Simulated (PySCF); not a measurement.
Molecule: SMILES P, H₃P.

Numbering as in the mapped SMILES `[PH3:1]`. Hydrogens are named by the atom that carries them.

Spin–spin couplings on one PBE0-D3(BJ)/def2-SVP geometry, PySCF, gas phase, non-relativistic, equivalent pairs averaged; isotopes ³¹P, ¹H; basis pcJ-1.

Reference values (Hz): ¹J(P1,H(P1)) = 176.2 (measured; gas; Rusakov and Rusakova, Molecules 2022, 27, 6145).

Task: How do the couplings (Hz) change with the functional? Times are CPU seconds on shared hosts with different chips, so compare them loosely; the GGAs took longer than the global hybrids here, which isn't the general rule, and the cause wasn't traced.

Result: 
| functional | functions | ¹J(P1,H(P1)) | abs. error | core-s |
| --- | --- | --- | --- | --- |
| HF | 61 | 258.8 | 82.6 | 0.64 |
| LDA | 61 | 117.1 | 59.1 | 1.2 |
| PBE | 61 | 123.6 | 52.6 | 1.9 |
| KT2 | 61 | 163.0 | 13.2 | 2 |
| B3LYP | 61 | 163.9 | 12.3 | 0.71 |
| PBE0 | 61 | 148.0 | 28.2 | 1.7 |
| B97-2 | 61 | 190.7 | 14.5 | 1.7 |
| BHandHLYP | 61 | 198.5 | 22.3 | 1.8 |
| CAM-B3LYP | 61 | 154.5 | 21.7 | 2.1 |

Errors compare magnitudes, without vibrational corrections. Closest: B3LYP; furthest: HF.

Hardware for the timed runs behind this: one thread of Arm Neoverse N1 or Intel Xeon 6975P-C (where recorded). Some machines were shared with other jobs.
